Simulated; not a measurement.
**Cs, first-principles data**

Cs:
```
Cs
1.0
   -3.00559     3.00559     3.00559
    3.00559    -3.00559     3.00559
    3.00559     3.00559    -3.00559
Cs
1
Direct
  0.00000   0.00000   0.00000
```

Space group Im-3m (No. 229), bcc (W type); conventional cell a = b = c = 6.011 Å, α = β = γ = 90.00°.

Method: DFT-PBEsol with PAW potentials. The cell and atoms are relaxed at this level. Other levels are named where they apply.

**Cell and energy**

Volume per atom: 108.61 Å³
Density: 2.03 g/cm³

**Electronic structure**

- Electronic character = metallic (no gap)
- Density of states at the Fermi level = 1.4 states/eV per atom (mean over ±0.08 eV)

**Mechanics**

Bulk modulus (Birch–Murnaghan fit): 2.0 GPa
Pressure derivative B′: 3.1
Elastic constants (relaxed ions, GPa): C11 = 2.3, C12 = 1.9, C44 = 1.6
Mechanical stability: stable (all eigenvalues of C positive)
Hill bulk and shear moduli: 2.0 and 0.7 GPa
Young's modulus: 2.0 GPa
Poisson's ratio: 0.34
Debye temperature from the elastic constants: 42.3 K

Measured values beside these (the calculation is for a static lattice, so differences also hold thermal and zero-point effects unless the basis says static lattice):

```tsv
quantity	measured	PBEsol	basis and source
a (Å)	6.039	6.011	static lattice; 0 K; as given in Gábor I. Csonka, John P. Perdew, Adrienn Ruzsinszky et al., Physical Review B (2009), arXiv:0903.4037
B₀ (GPa)	2.1	2.0	static lattice; 0 K; corrected for temperature and zero-point phonon effects; as given in H. Levämäki, M. P. J. Punkkinen, K. Kokko et al., Physical Review B (2014), arXiv:1402.3671
C11 (GPa)	2.6	2.3	temperature not stated; as given in arXiv:1601.06701
C12 (GPa)	2.2	1.9	temperature not stated; as given in arXiv:1601.06701
C44 (GPa)	1.6	1.6	temperature not stated; as given in arXiv:1601.06701
```

The cell was relaxed with PBEsol under the symmetry of its start. As this level gives no gap, shear constants depend on the k-mesh and smearing (Fermi–Dirac, 0.1 eV here). Scalar-relativistic: spin–orbit coupling is off unless named, which matters more the heavier the elements.

Potentials: the later of the program's two PAW sets.
